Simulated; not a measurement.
# PH2O (doublet): one geometry, many settings

What do other methods and options give for PH2O (doublet) at this geometry, and how long do they take?

Method: the settings change from run to run; program: unnamed code, Gaussian basis.

27 further runs of the same task are left out: 4 for a known fault of the program, 11 that didn't finish, 12 set aside as unsound or not needed.

## Step 1: The system

The geometry is a PBE0/def2-TZVP stationary point (not a proven minimum).

4 atoms, charge 0, spin multiplicity 2.

Atoms are counted from 1 here; the program's logs count them from 0.

Bond lengths: O1–P2 1.488 Å, P2–H3 1.397 Å, P2–H4 1.397 Å. Angles: O1–P2–H3 123.4°, O1–P2–H4 123.4°, H3–P2–H4 113.3°.

Coordinates:

```xyz
4

O     0.0000    0.0000    1.0338
P     0.0000    0.0000   -0.4544
H     0.0000   -1.1669   -1.2226
H     0.0000    1.1669   -1.2226
```

## Step 2: HF/def2-SVP

File in.yaml:

```yaml
crystal:
  periodic: [false, false, false]
  atoms:
    - {symbol: O, position_ang: [0.000000, 0.000000, 1.033778]}
    - {symbol: P, position_ang: [0.000000, 0.000000, -0.454425]}
    - {symbol: H, position_ang: [0.000000, -1.166853, -1.222577]}
    - {symbol: H, position_ang: [0.000000, 1.166853, -1.222577]}
basis:
  gaussian: {orbitals: def2-SVP}
magnetization: {spin_polarized: true, initial_magnetization: 1}
hamiltonian: {xc: hf}
output: {orbitals: {seedname: orbitals}}
```

Launch:

```
dft run in.yaml --threads 1 --pin off --events-out ev --progress --plain --max-ram 2393MiB
```

Output:

```text
Functional definition: HF
  name "HF"
  cite "Fock, Z. Phys. 61, 126 (1930) doi:10.1007/BF01340294"
  parent pbe
  exchange = exact_x
  correlation = 0
389 factors; integrals over basis functions are off by at most 1.4e-3 eV
mean field evaluation 1: about -11330.9314 eV, gradient 2.7e1 eV
mean field evaluation 2: about -11330.9515 eV, gradient 2.7e1 eV
mean field evaluation 4: about -11334.0520 eV, gradient 1.9e0 eV
mean field evaluation 8: about -11334.0955 eV, gradient 3.6e-1 eV
mean field evaluation 16: about -11334.1015 eV, gradient 1.8e-5 eV
mean field evaluation 32: about -11334.0989 eV, gradient 2.3e-1 eV
mean field -11334.10145113 eV, -416.5205457990 hartree, gradient 1.8e-5 eV, S^2 0.772378; 0 other end points of the search recorded, 0 dependent functions left out
reference -11334.10145113 eV, -416.5205457990 hartree; 13, 12 occupied and 29, 30 virtual orbitals, 389 factors
Total energy: -11334.10145113 eV, -416.5205457990 hartree
```

Run time: 1.5 s. Hardware: 1 thread of Intel Xeon at 2.50GHz, shared host.

From the report: ⟨S²⟩ of the determinant 0.772 (pure doublet: 0.75).

## Step 3: HF/6-31G

in.yaml, as its differences from that of step 2:

```diff
@@ -8,5 +8,5 @@
 basis:
-  gaussian: {orbitals: def2-SVP}
+  gaussian: {orbitals: 6-31G}
 magnetization: {spin_polarized: true, initial_magnetization: 1}
 hamiltonian: {xc: hf}
-output: {orbitals: {seedname: orbitals}}
+output: {forces: true, orbitals: {seedname: orbitals}}
```

Same command.

Output:

```text
Functional definition: HF
  name "HF"
  cite "Fock, Z. Phys. 61, 126 (1930) doi:10.1007/BF01340294"
  parent pbe
  exchange = exact_x
  correlation = 0
279 factors; integrals over basis functions are off by at most 2.4e-4 eV
mean field evaluation 1: about -11331.3972 eV, gradient 2.6e1 eV
mean field evaluation 2: about -11331.4023 eV, gradient 2.6e1 eV
mean field evaluation 4: about -11334.7163 eV, gradient 1.8e0 eV
mean field evaluation 8: about -11334.8287 eV, gradient 2.4e-1 eV
mean field evaluation 16: about -11330.6332 eV, gradient 1.4e0 eV
mean field evaluation 32: about -11332.5482 eV, gradient 2.1e0 eV
mean field -11334.83281199 eV, -416.5474228152 hartree, gradient 6.5e-5 eV, S^2 0.764138; 2 other end points of the search recorded, 0 dependent functions left out
the calculation of the forces begins
reference -11334.83281199 eV, -416.5474228152 hartree; 13, 12 occupied and 13, 14 virtual orbitals, 279 factors
Total energy: -11334.83281199 eV, -416.5474228152 hartree
Atom 0 at     0.000000     0.000000     1.033778 Å, force     0.000000     0.000000     7.287831 eV/Å
Atom 1 at     0.000000     0.000000    -0.454425 Å, force     0.000000    -0.000000    -7.741504 eV/Å
Atom 2 at     0.000000    -1.166853    -1.222577 Å, force    -0.000000    -0.023684     0.226836 eV/Å
Atom 3 at     0.000000     1.166853    -1.222577 Å, force    -0.000000     0.023684     0.226836 eV/Å
Dipole moment:    -0.000000    -0.000000    -0.831482 e Å
```

It took 1.6 s on 1 thread of Intel Xeon at 2.50GHz, shared host.

From the report: ⟨S²⟩ of the determinant 0.764 (pure doublet: 0.75).

## Step 4: HF/cc-pVDZ

in.yaml, as its differences from that of step 3:

```diff
@@ -8,5 +8,7 @@
 basis:
-  gaussian: {orbitals: 6-31G}
-magnetization: {spin_polarized: true, initial_magnetization: 1}
+  gaussian: {orbitals: cc-pVDZ, fitting: {mean_field: def2-universal-jkfit}}
+magnetization: {spin_polarized: false, initial_magnetization: 1}
 hamiltonian: {xc: hf}
+accuracy: high
+scf: {lower_state_search: off}
 output: {forces: true, orbitals: {seedname: orbitals}}
```

Same command.

Output:

```text
Functional definition: HF
  name "HF"
  cite "Fock, Z. Phys. 61, 126 (1930) doi:10.1007/BF01340294"
  parent pbe
  exchange = exact_x
  correlation = 0
these checks for a lower state are left out or cut short: stability, starts, cluster_reference, orbital_swaps, neighbouring_geometries, increment
241 factors; integrals over basis functions are off by at most 3.5e-1 eV
mean field evaluation 1: about -11335.4935 eV, gradient 3.7e1 eV
mean field evaluation 2: about -11335.5830 eV, gradient 3.7e1 eV
mean field evaluation 4: about -11338.5332 eV, gradient 5.1e-1 eV
mean field evaluation 8: about -11338.5345 eV, gradient 2.2e-8 eV
mean field -11338.53447079 eV, -416.6834562668 hartree, gradient 2.2e-8 eV, S^2 0.750000; 0 other end points of the search recorded, 0 dependent functions left out
the calculation of the forces begins
reference -11338.53447079 eV, -416.6834562668 hartree; 13, 12 occupied and 29, 30 virtual orbitals, 241 factors
Total energy: -11338.53447079 eV, -416.6834562668 hartree
Atom 0 at     0.000000     0.000000     1.033778 Å, force    -0.000000    -0.000000     0.407856 eV/Å
Atom 1 at     0.000000     0.000000    -0.454425 Å, force     0.000000    -0.000000    -0.586575 eV/Å
Atom 2 at     0.000000    -1.166853    -1.222577 Å, force    -0.000000     0.198777     0.089359 eV/Å
Atom 3 at     0.000000     1.166853    -1.222577 Å, force     0.000000    -0.198777     0.089359 eV/Å
Dipole moment:     0.000000    -0.000000    -0.831576 e Å
Checks for a lower state left out: stability, starts, cluster_reference, orbital_swaps, neighbouring_geometries, increment
```

Wall time 0.63 s (1 thread of Intel Xeon at 2.50GHz, shared host).

## Step 5: CASSCF(1,3)/cc-pVDZ

File in.yaml:

```yaml
crystal:
  periodic: [false, false, false]
  atoms:
    - {symbol: O, position_ang: [0.000000, 0.000000, 1.033778]}
    - {symbol: P, position_ang: [0.000000, 0.000000, -0.454425]}
    - {symbol: H, position_ang: [0.000000, -1.166853, -1.222577]}
    - {symbol: H, position_ang: [0.000000, 1.166853, -1.222577]}
basis:
  gaussian: {orbitals: cc-pVDZ}
magnetization: {spin_polarized: false, initial_magnetization: 1}
correlation: {active_space: {window: {electrons: 1, orbitals: 3}, states: [{multiplicity: 2, weights: [1, 1]}]}}
accuracy: high
```

Launched as before.

Output:

```text
Functional definition: HF
  name "HF"
  cite "Fock, Z. Phys. 61, 126 (1930) doi:10.1007/BF01340294"
  parent pbe
  exchange = exact_x
  correlation = 0
869 factors; integrals over basis functions are off by at most 3.1e-9 eV
mean field evaluation 1: about -11335.4517 eV, gradient 3.7e1 eV
mean field evaluation 2: about -11335.4877 eV, gradient 3.7e1 eV
mean field evaluation 4: about -11338.5072 eV, gradient 2.9e0 eV
mean field evaluation 8: about -11338.5357 eV, gradient 1.8e-1 eV
mean field evaluation 16: about -11338.5361 eV, gradient 2.0e-8 eV
mean field -11338.53608447 eV, -416.6835155686 hartree, gradient 2.0e-8 eV, S^2 0.750000; 0 other end points of the search recorded, 0 dependent functions left out
reference -11338.53608447 eV, -416.6835155686 hartree; 13, 12 occupied and 29, 30 virtual orbitals, 869 factors
state -11338.49964094 eV, -416.6821762936 hartree
state -11334.86494041 eV, -416.5486035128 hartree
Total energy: -11336.68229068 eV, -416.6153899032 hartree
```

It took 5.5 s on 1 thread of Intel Xeon at 2.50GHz, shared host.

From the report: 3 determinants; active occupations (of the averaged states) 0.50, 0.50, 0.00.

## Step 6: BCCD on ROHF/cc-pVDZ

in.yaml, as its differences from that of step 5:

```diff
@@ -8,5 +8,6 @@
 basis:
-  gaussian: {orbitals: cc-pVDZ}
+  gaussian: {orbitals: cc-pVDZ, fitting: {mean_field: def2-universal-jkfit}}
 magnetization: {spin_polarized: false, initial_magnetization: 1}
-correlation: {active_space: {window: {electrons: 1, orbitals: 3}, states: [{multiplicity: 2, weights: [1, 1]}]}}
+correlation: {method: bccd, electrons: valence}
 accuracy: high
+output: {forces: true}
```

Launched as before.

Output:

```text
Functional definition: HF
  name "HF"
  cite "Fock, Z. Phys. 61, 126 (1930) doi:10.1007/BF01340294"
  parent pbe
  exchange = exact_x
  correlation = 0
241 factors; integrals over basis functions are off by at most 3.5e-1 eV
mean field evaluation 1: about -11335.4935 eV, gradient 3.7e1 eV
mean field evaluation 2: about -11335.5830 eV, gradient 3.7e1 eV
mean field evaluation 4: about -11338.5332 eV, gradient 5.1e-1 eV
mean field evaluation 8: about -11338.5345 eV, gradient 2.2e-8 eV
mean field evaluation 16: about -11335.2162 eV, gradient 3.5e0 eV
mean field evaluation 32: about -11334.9120 eV, gradient 1.2e-2 eV
mean field -11338.53447079 eV, -416.6834562668 hartree, gradient 2.2e-8 eV, S^2 0.750000; 1 other end points of the search recorded, 0 dependent functions left out
determinant -11338.53447079 eV, -416.6834562668 hartree, with singles and doubles -11347.50215493 eV, -417.0130125805 hartree
determinant -11335.26267773 eV, -416.5632200895 hartree, with singles and doubles -11343.48109815 eV, -416.8652414694 hartree
6 core orbitals not correlated: weight in the atoms' cores, before any rotation towards them, 1.000 or more for the frozen orbitals, at most 0.000 for the correlated occupied ones
reference -11338.53447079 eV, -416.6834562668 hartree; 7, 6 occupied and 29, 30 virtual orbitals, 241 factors
second order -8.41609030 eV of doubles, -0.09942350 eV of singles
cycle   1  -8.94329810 eV  change    2.4e-2 eV  update   1.9e-2
cycle   2  -8.94756359 eV  change   -4.3e-3 eV  update   8.4e-3
cycle   3  -8.95008693 eV  change   -2.5e-3 eV  update   2.3e-3
cycle   4  -8.94725627 eV  change    2.8e-3 eV  update   1.1e-3
cycle   5  -8.94768611 eV  change   -4.3e-4 eV  update   6.3e-4
cycle   6  -8.94778258 eV  change   -9.6e-5 eV  update   2.4e-4
cycle   7  -8.94771277 eV  change    7.0e-5 eV  update   8.6e-5
cycle   8  -8.94772690 eV  change   -1.4e-5 eV  update   3.0e-5
cycle   9  -8.94773013 eV  change   -3.2e-6 eV  update   1.1e-5
cycle  10  -8.94772933 eV  change    7.9e-7 eV  update   4.6e-6
cycle  11  -8.94773022 eV  change   -8.9e-7 eV  update   1.6e-6
cycle  12  -8.94773045 eV  change   -2.4e-7 eV  update   5.9e-7
cycle  13  -8.94773036 eV  change    9.4e-8 eV  update   2.1e-7
cycle  14  -8.94773035 eV  change    8.4e-9 eV  update   9.2e-8
cycle  15  -8.94773038 eV  change   -3.3e-8 eV  update   4.2e-8
cycle  16  -8.94773044 eV  change   -5.7e-8 eV  update   5.6e-8
cycle  17  -8.94773043 eV  change    1.3e-8 eV  update   2.0e-8
cycle  18  -8.94773044 eV  change   -1.0e-8 eV  update   7.1e-9
cycle  19  -8.94773044 eV  change    2.7e-9 eV  update   2.5e-9
cycle  20  -8.94773044 eV  change  -2.5e-10 eV  update  8.3e-10
the calculation of the forces begins
mean field evaluation 64: about -11338.5345 eV, gradient 2.2e-8 eV
Total energy: -11347.48220123 eV, -417.0122792954 hartree
Atom 0 at     0.000000     0.000000     1.033778 Å, force     0.000000    -0.000000     2.374588 eV/Å
Atom 1 at     0.000000     0.000000    -0.454425 Å, force    -0.000000    -0.000000    -2.061326 eV/Å
Atom 2 at     0.000000    -1.166853    -1.222577 Å, force    -0.000000    -0.064012    -0.156631 eV/Å
Atom 3 at     0.000000     1.166853    -1.222577 Å, force     0.000000     0.064012    -0.156631 eV/Å
Dipole moment:     0.000000    -0.000000    -0.676734 e Å
```

It took 12 s on 1 thread of Intel Xeon at 2.50GHz, shared host.

From the report: correlation -8.9477 eV; largest double amplitude 0.04.

## Step 7: BCCD on UHF/cc-pVDZ

File in.yaml:

```yaml
crystal:
  periodic: [false, false, false]
  atoms:
    - {symbol: O, position_ang: [0.000000, 0.000000, 1.033778]}
    - {symbol: P, position_ang: [0.000000, 0.000000, -0.454425]}
    - {symbol: H, position_ang: [0.000000, -1.166853, -1.222577]}
    - {symbol: H, position_ang: [0.000000, 1.166853, -1.222577]}
basis:
  gaussian: {orbitals: cc-pVDZ}
magnetization: {spin_polarized: true, initial_magnetization: 1}
correlation: {method: bccd, electrons: outside_noble_gas}
output: {forces: true}
```

The command is unchanged.

Output:

```text
Functional definition: HF
  name "HF"
  cite "Fock, Z. Phys. 61, 126 (1930) doi:10.1007/BF01340294"
  parent pbe
  exchange = exact_x
  correlation = 0
404 factors; integrals over basis functions are off by at most 1.3e-3 eV
mean field evaluation 1: about -11335.5991 eV, gradient 2.6e1 eV
mean field evaluation 2: about -11335.6331 eV, gradient 2.6e1 eV
mean field evaluation 4: about -11338.6796 eV, gradient 1.9e0 eV
mean field evaluation 8: about -11338.7248 eV, gradient 3.7e-1 eV
mean field evaluation 16: about -11338.7310 eV, gradient 4.5e-6 eV
mean field evaluation 32: about -11335.3718 eV, gradient 1.9e-1 eV
mean field evaluation 64: about -11332.6646 eV, gradient 1.3e-2 eV
mean field -11338.73100200 eV, -416.6906786555 hartree, gradient 4.5e-6 eV, S^2 0.773676; 1 other end points of the search recorded, 0 dependent functions left out
determinant -11338.73100200 eV, -416.6906786555 hartree, with singles and doubles -11347.51281517 eV, -417.0134043370 hartree
determinant -11335.37244905 eV, -416.5672541110 hartree, with singles and doubles -11343.48421381 eV, -416.8653559676 hartree
6 core orbitals not correlated: weight in the atoms' cores, before any rotation towards them, 1.000 or more for the frozen orbitals, at most 0.000 for the correlated occupied ones
reference -11338.73100200 eV, -416.6906786555 hartree; 7, 6 occupied and 29, 30 virtual orbitals, 404 factors
second order -8.24348627 eV of doubles, -0.00000000 eV of singles
cycle   1  -8.74730154 eV  change    3.5e-2 eV  update   1.4e-2
cycle   2  -8.75156326 eV  change   -4.3e-3 eV  update   5.4e-3
cycle   3  -8.75368643 eV  change   -2.1e-3 eV  update   1.5e-3
cycle   4  -8.75210822 eV  change    1.6e-3 eV  update   4.7e-4
cycle   5  -8.75240839 eV  change   -3.0e-4 eV  update   2.3e-4
cycle   6  -8.75248718 eV  change   -7.9e-5 eV  update   8.5e-5
cycle   7  -8.75246726 eV  change    2.0e-5 eV  update   3.1e-5
cycle   8  -8.75246437 eV  change    2.9e-6 eV  update   1.4e-5
cycle   9  -8.75246346 eV  change    9.0e-7 eV  update   5.9e-6
cycle  10  -8.75246247 eV  change    9.9e-7 eV  update   2.9e-6
cycle  11  -8.75246240 eV  change    7.4e-8 eV  update   1.4e-6
the calculation of the forces begins
Total energy: -11347.48346440 eV, -417.0123257160 hartree
Atom 0 at     0.000000     0.000000     1.033778 Å, force     0.000000    -0.000000     2.373493 eV/Å
Atom 1 at     0.000000     0.000000    -0.454425 Å, force    -0.000000     0.000000    -2.062105 eV/Å
Atom 2 at     0.000000    -1.166853    -1.222577 Å, force     0.000000    -0.063061    -0.155694 eV/Å
Atom 3 at     0.000000     1.166853    -1.222577 Å, force     0.000000     0.063061    -0.155694 eV/Å
Dipole moment:     0.000000    -0.000000    -0.676566 e Å
```

Wall time 11 s (1 thread of Intel Xeon at 2.50GHz, shared host).

From the report: ⟨S²⟩ of the determinant 0.774 (pure doublet: 0.75); correlation -8.7525 eV; largest double amplitude 0.04.

## Step 8: The runs in one table

Where basis and cores are those of an earlier UCCSDT(Q)/cc-pVDZ run (-11347.8244 eV), and the state is the same kind, the miss against it is given.

```csv
level,correlated,functions,energy (eV),from UCCSDT(Q) (meV),time
HF/def2-SVP,,42,-11334.1015,,1.5 s
HF/6-31G,,26,-11334.8328,,1.6 s
HF/cc-pVDZ,,42,-11338.5345,9289.9,0.63 s
"CASSCF(1,3)/cc-pVDZ (mean of several states)",,42,-11336.6823,,5.5 s
BCCD on ROHF/cc-pVDZ,valence,42,-11347.4822,342.2,12 s
BCCD on UHF/cc-pVDZ,outside noble gas,42,-11347.4835,340.9,11 s
```

## Step 9: What came out

```
quantity                       value
    runs                           6
quickest          HF/cc-pVDZ, 0.63 s
 slowest  BCCD on ROHF/cc-pVDZ, 12 s
```

**Reading.** Total energies in different bases, with other cores or another treatment of relativity can't be set against each other. BCCD on ROHF/cc-pVDZ took 18 times as long as HF/cc-pVDZ; the jobs differ in more than the method. Among the correlated runs with a miss given, it spans +341 to +342 meV. Hartree-Fock, CASSCF and CASCI lack dynamic correlation by design.
